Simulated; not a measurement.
## Chalcopyrite AgAlS2

All values below come from PBEsol-D3(BJ) (PAW).

Numerical settings: plane-wave cutoff 520 eV, 8×8×8 k mesh, Fermi–Dirac smearing 0.01 eV, no spin polarisation, scalar-relativistic PAW data made under PBE.

Cell: relaxed at this level.

```json
{
 "equilibrium_volume_per_atom": "20.09 Å³/atom",
 "bulk_modulus": "80.5 GPa",
 "band_gap": "1.92 eV",
 "equilibrium_lattice_constant_a": "5.578 Å",
 "c axis length": "10.330 Å",
 "pressure derivative B′ of the bulk modulus": "4.6"
}
```

Measured, for comparison: band gap 3.6 eV (temperature not stated, not corrected to a static lattice, direct or pseudo-direct at Γ; as tabulated in Ghosh et al. (2024), arXiv:2401.16805).

Note: the bulk modulus comes from volumes at which shape and atoms were relaxed.

Spin–orbit coupling is not included.

Computed values are for the static lattice.

Computing time: roughly 15 core-minutes.
